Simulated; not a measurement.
# NHS (singlet): one geometry, many settings at distance N1–S2 = 1.223 Å, part 2 of 2

Gaussian basis; the settings change from run to run.

## Step 7: CCSD(T) on RHF/STO-3G

File in.yaml:

```yaml
crystal:
  periodic: [false, false, false]
  atoms:
    - {symbol: N, position_ang: [0.000000, -0.104593, 0.819174]}
    - {symbol: S, position_ang: [0.000000, 0.019791, -0.397485]}
    - {symbol: H, position_ang: [0.000000, 0.823856, 1.261414]}
basis:
  gaussian: {orbitals: STO-3G}
magnetization: {spin_polarized: false}
correlation: {method: ccsd_t, electrons: all, diis_vectors: 12}
output: {forces: true}
```

Command:

```
$ dft run in.yaml --threads 1 --pin off --events-out ev --progress --plain --max-ram 2393MiB
```

Log:

```text
Functional definition: HF
  name "HF"
  cite "Fock, Z. Phys. 61, 126 (1930) doi:10.1007/BF01340294"
  parent pbe
  exchange = exact_x
  correlation = 0
179 factors; integrals over basis functions are off by at most 1.8e-5 eV
mean field evaluation 1: about -12166.3569 eV, gradient 7.1e0 eV
mean field evaluation 2: about -12166.3992 eV, gradient 7.1e0 eV
mean field evaluation 4: about -12166.6002 eV, gradient 6.6e-1 eV
mean field evaluation 8: about -12166.6030 eV, gradient 1.8e-6 eV
mean field evaluation 16: about -12166.5607 eV, gradient 3.1e-2 eV
mean field -12166.60303450 eV, -447.1144146983 hartree, gradient 2.8e-6 eV, S^2 0.000000; 0 other end points of the search recorded, 0 dependent functions left out; unrestricted orbitals would lower it
reference -12166.60303450 eV, -447.1144146983 hartree; 12, 12 occupied and 3, 3 virtual orbitals, 179 factors
second order -1.98066115 eV of doubles, -0.00000000 eV of singles
cycle   1  -2.27876303 eV  change   -3.0e-1 eV  update   4.5e-2
cycle   2  -2.42492424 eV  change   -1.5e-1 eV  update   1.9e-2
cycle   3  -2.43704746 eV  change   -1.2e-2 eV  update   5.9e-3
cycle   4  -2.43880240 eV  change   -1.8e-3 eV  update   3.7e-3
cycle   5  -2.43878378 eV  change    1.9e-5 eV  update   2.2e-3
cycle   6  -2.43960392 eV  change   -8.2e-4 eV  update   7.2e-4
cycle   7  -2.43977865 eV  change   -1.7e-4 eV  update   1.6e-4
cycle   8  -2.43974441 eV  change    3.4e-5 eV  update   4.2e-5
cycle   9  -2.43974611 eV  change   -1.7e-6 eV  update   1.1e-5
cycle  10  -2.43974928 eV  change   -3.2e-6 eV  update   2.4e-6
cycle  11  -2.43974929 eV  change   -8.2e-9 eV  update   7.4e-7
perturbative correction -0.02305825 eV, -0.0008473750 hartree
the calculation of the forces begins
Total energy: -12169.06584204 eV, -447.2049212058 hartree
Atom 0 at     0.000000    -0.104593     0.819174 Å, force     0.000000    -5.902461    55.631686 eV/Å
Atom 1 at     0.000000     0.019791    -0.397485 Å, force     0.000000     3.933112   -59.369404 eV/Å
Atom 2 at     0.000000     0.823856     1.261414 Å, force    -0.000000     1.969349     3.737718 eV/Å
Dipole moment:     0.000000     0.294964    -0.196105 e Å
```

Run time: 0.21 s. Hardware: 1 thread of Arm Neoverse V2, shared host.

From the report: correlation -2.4628 eV; T1 0.005; largest double amplitude 0.15.

## Step 8: NEVPT2(2,2)/cc-pVDZ

File in.yaml:

```yaml
crystal:
  periodic: [false, false, false]
  atoms:
    - {symbol: N, position_ang: [0.000000, -0.104593, 0.819174]}
    - {symbol: S, position_ang: [0.000000, 0.019791, -0.397485]}
    - {symbol: H, position_ang: [0.000000, 0.823856, 1.261414]}
basis:
  gaussian: {orbitals: cc-pVDZ}
correlation: {method: sc_nevpt2, electrons: valence, active_space: {window: {electrons: 2, orbitals: 2}}}
accuracy: high
```

The command is unchanged.

Log:

```text
Functional definition: HF
  name "HF"
  cite "Fock, Z. Phys. 61, 126 (1930) doi:10.1007/BF01340294"
  parent pbe
  exchange = exact_x
  correlation = 0
770 factors; integrals over basis functions are off by at most 3.9e-9 eV
mean field evaluation 1: about -12306.0564 eV, gradient 2.2e1 eV
mean field evaluation 2: about -12306.0647 eV, gradient 2.2e1 eV
mean field evaluation 4: about -12307.1000 eV, gradient 2.1e0 eV
mean field evaluation 8: about -12307.1143 eV, gradient 2.5e-4 eV
mean field evaluation 16: about -12307.1143 eV, gradient 1.9e-8 eV
mean field -12307.11432512 eV, -452.2781093866 hartree, gradient 1.9e-8 eV, S^2 0.000000; 0 other end points of the search recorded, 0 dependent functions left out; unrestricted orbitals would lower it
reference -12307.11432512 eV, -452.2781093866 hartree; 12, 12 occupied and 25, 25 virtual orbitals, 770 factors
state -12307.66943632 eV, -452.2985093468 hartree
state -12307.66943632 eV, -452.2985093468 hartree; corrected -12314.52026695 eV, -452.5502727288 hartree
Total energy: -12314.52026695 eV, -452.5502727288 hartree
```

Run time: 1.5 s. Hardware: 1 thread of Arm Neoverse V2, shared host.

From the report: 4 determinants; active occupations 1.96, 0.04.

## Step 9: CCSD on UHF/6-31G

File in.yaml:

```yaml
crystal:
  periodic: [false, false, false]
  atoms:
    - {symbol: N, position_ang: [0.000000, -0.104593, 0.819174]}
    - {symbol: S, position_ang: [0.000000, 0.019791, -0.397485]}
    - {symbol: H, position_ang: [0.000000, 0.823856, 1.261414]}
basis:
  gaussian: {orbitals: 6-31G}
magnetization: {spin_polarized: true, initial_magnetization: 0}
correlation: {method: ccsd, electrons: all}
```

Same command.

Log:

```text
Functional definition: HF
  name "HF"
  cite "Fock, Z. Phys. 61, 126 (1930) doi:10.1007/BF01340294"
  parent pbe
  exchange = exact_x
  correlation = 0
305 factors; integrals over basis functions are off by at most 2.4e-4 eV
mean field evaluation 1: about -12301.5512 eV, gradient 1.4e1 eV
mean field evaluation 2: about -12301.5591 eV, gradient 1.4e1 eV
mean field evaluation 4: about -12302.5296 eV, gradient 1.3e0 eV
mean field evaluation 8: about -12302.5466 eV, gradient 2.7e-2 eV
mean field evaluation 16: about -12302.6105 eV, gradient 1.4e-1 eV
mean field evaluation 32: about -12302.5466 eV, gradient 8.3e-4 eV
mean field evaluation 64: about -12302.4901 eV, gradient 3.4e0 eV
mean field evaluation 96: about -12302.1978 eV, gradient 6.2e-1 eV
mean field evaluation 128: about -12301.6989 eV, gradient 9.1e0 eV
mean field evaluation 160: about -12302.0609 eV, gradient 4.7e-2 eV
mean field evaluation 192: about -12302.5087 eV, gradient 1.3e0 eV
mean field evaluation 224: about -12302.0611 eV, gradient 1.5e-2 eV
mean field evaluation 256: about -12299.4353 eV, gradient 1.1e-3 eV
mean field -12302.61075585 eV, -452.1126062683 hartree, gradient 1.7e-6 eV, S^2 0.435083; 11 other end points of the search recorded, 0 dependent functions left out
determinant -12302.61075585 eV, -452.1126062683 hartree, with singles and doubles -12307.00066874 eV, -452.2739325916 hartree
determinant -12302.06106683 eV, -452.0924055696 hartree, with singles and doubles -12306.30063497 eV, -452.2482068249 hartree
determinant -12299.43528447 eV, -451.9959098476 hartree, with singles and doubles -12303.97197133 eV, -452.1626300147 hartree
determinant -12302.54659421 eV, -452.1102483715 hartree, with singles and doubles -12307.04327615 eV, -452.2754983850 hartree
determinant -12302.61075585 eV, -452.1126062683 hartree, with singles and doubles -12307.03560836 eV, -452.2752165990 hartree
determinant -12302.54659421 eV, -452.1102483715 hartree, with singles and doubles -12307.04317344 eV, -452.2754946103 hartree
reference -12302.54659421 eV, -452.1102483715 hartree; 12, 12 occupied and 12, 12 virtual orbitals, 305 factors
second order -4.16079243 eV of doubles, -0.00000000 eV of singles
cycle   1  -4.49657789 eV  change    1.3e-6 eV  update   1.6e-6
Total energy: -12307.04317209 eV, -452.2754945610 hartree
```

Run time: 1.9 s. Hardware: 1 thread of Arm Neoverse V2, shared host.

From the report: ⟨S²⟩ of the determinant 0.000 (pure singlet: 0.00); correlation -4.4966 eV; T1 0.006; largest double amplitude 0.11.

## Step 10: BCCD(T) on RHF/def2-SVPD

File in.yaml:

```yaml
crystal:
  periodic: [false, false, false]
  atoms:
    - {symbol: N, position_ang: [0.000000, -0.104593, 0.819174]}
    - {symbol: S, position_ang: [0.000000, 0.019791, -0.397485]}
    - {symbol: H, position_ang: [0.000000, 0.823856, 1.261414]}
basis:
  gaussian: {orbitals: def2-SVPD, point_charges: [{charge: -1.00, position_ang: [4.529, 0.860, 0.912]}]}
magnetization: {spin_polarized: false}
hamiltonian: {pseudopotentials: {relativity: none}}
correlation: {method: bccd_t, electrons: outside_noble_gas}
scf: {omitted_lower_state_checks: [cluster_reference]}
output: {forces: true}
```

The command is unchanged.

Log:

```text
Functional definition: HF
  name "HF"
  cite "Fock, Z. Phys. 61, 126 (1930) doi:10.1007/BF01340294"
  parent pbe
  exchange = exact_x
  correlation = 0
these checks for a lower state are left out or cut short: cluster_reference
518 factors; integrals over basis functions are off by at most 1.1e-3 eV
mean field evaluation 1: about -12301.8283 eV, gradient 2.3e1 eV
mean field evaluation 2: about -12301.8363 eV, gradient 2.3e1 eV
mean field evaluation 4: about -12302.9360 eV, gradient 2.2e0 eV
mean field evaluation 8: about -12302.9538 eV, gradient 4.5e-4 eV
mean field -12302.95378049 eV, -452.1252121914 hartree, gradient 2.3e-6 eV, S^2 0.000000; 1 other end points of the search recorded, 0 dependent functions left out; unrestricted orbitals would lower it
6 core orbitals not correlated: weight in the atoms' cores, before any rotation towards them, 1.000 or more for the frozen orbitals, at most 0.000 for the correlated occupied ones
reference -12302.95378049 eV, -452.1252121914 hartree; 6, 6 occupied and 43, 43 virtual orbitals, 518 factors
second order -7.82163734 eV of doubles, -0.00000000 eV of singles
cycle   1  -8.14793157 eV  change   -3.3e-1 eV  update   6.4e-2
cycle   2  -8.36661470 eV  change   -2.2e-1 eV  update   2.1e-2
cycle   3  -8.40112649 eV  change   -3.5e-2 eV  update   9.7e-3
cycle   4  -8.39808029 eV  change    3.0e-3 eV  update   4.0e-3
cycle   5  -8.39859894 eV  change   -5.2e-4 eV  update   2.2e-3
cycle   6  -8.39911811 eV  change   -5.2e-4 eV  update   9.8e-4
cycle   7  -8.39907112 eV  change    4.7e-5 eV  update   3.2e-4
cycle   8  -8.39908934 eV  change   -1.8e-5 eV  update   1.3e-4
cycle   9  -8.39910277 eV  change   -1.3e-5 eV  update   6.6e-5
cycle  10  -8.39909532 eV  change    7.4e-6 eV  update   4.6e-5
cycle  11  -8.39912140 eV  change   -2.6e-5 eV  update   3.5e-5
cycle  12  -8.39911118 eV  change    1.0e-5 eV  update   2.4e-5
cycle  13  -8.39911578 eV  change   -4.6e-6 eV  update   1.1e-5
cycle  14  -8.39911009 eV  change    5.7e-6 eV  update   4.1e-6
cycle  15  -8.39910874 eV  change    1.3e-6 eV  update   1.4e-6
perturbative correction -0.28853166 eV, -0.0106033430 hartree
the calculation of the forces begins
mean field evaluation 16: about -12302.9538 eV, gradient 2.3e-6 eV
Total energy: -12311.64142089 eV, -452.4444770876 hartree
Atom 0 at     0.000000    -0.104593     0.819174 Å, force    -0.163862    -3.098015    45.600430 eV/Å
Atom 1 at     0.000000     0.019791    -0.397485 Å, force     0.096881     3.409428   -47.318090 eV/Å
Atom 2 at     0.000000     0.823856     1.261414 Å, force     0.162301    -0.327043     1.729792 eV/Å
Dipole moment:     0.118668     0.311331     0.130705 e Å
Checks for a lower state left out: cluster_reference
```

Wall time 2.6 s (1 thread of Arm Neoverse V2, shared host).

From the report: correlation -8.6876 eV; largest double amplitude 0.05.

## Step 11: The runs in one table


```
                                           level         correlated  functions  energy (eV)  from RCCSDT(Q) (meV)    time
    CASSCF(2,3)/cc-pVDZ (mean of several states)                            37  -12305.8384                         1.8 s
                                     CISD/STO-3G                all         15  -12168.9670                        0.15 s
                                      HF/cc-pVDZ                            37  -12307.1142                8229.2  0.18 s
                                  HF/aug-cc-pVDZ                            59  -12307.6182                         2.6 s
          BCCD(T) on UHF/6-31G* (relativity set)  outside noble gas         36  -12341.6051                         1.6 s
                           CCSD(T) on RHF/STO-3G                all         15  -12169.0658                        0.21 s
                             NEVPT2(2,2)/cc-pVDZ            valence         37  -12314.5203                         1.5 s
                               CCSD on UHF/6-31G                all         24  -12307.0432                         1.9 s
BCCD(T) on RHF/def2-SVPD (beside a point charge)  outside noble gas         55  -12311.6414                         2.6 s
```

## Step 12: Outcome

What follows sums up all 2 parts.

```
quantity                  value
    runs                      9
quickest    CISD/STO-3G, 0.15 s
 slowest  HF/aug-cc-pVDZ, 2.6 s
```

Total energies in different bases, with other cores or another treatment of relativity can't be set against each other. HF/aug-cc-pVDZ took 18 times as long as CISD/STO-3G; the jobs differ in more than the method. Hartree-Fock, CASSCF and CASCI lack dynamic correlation by design.
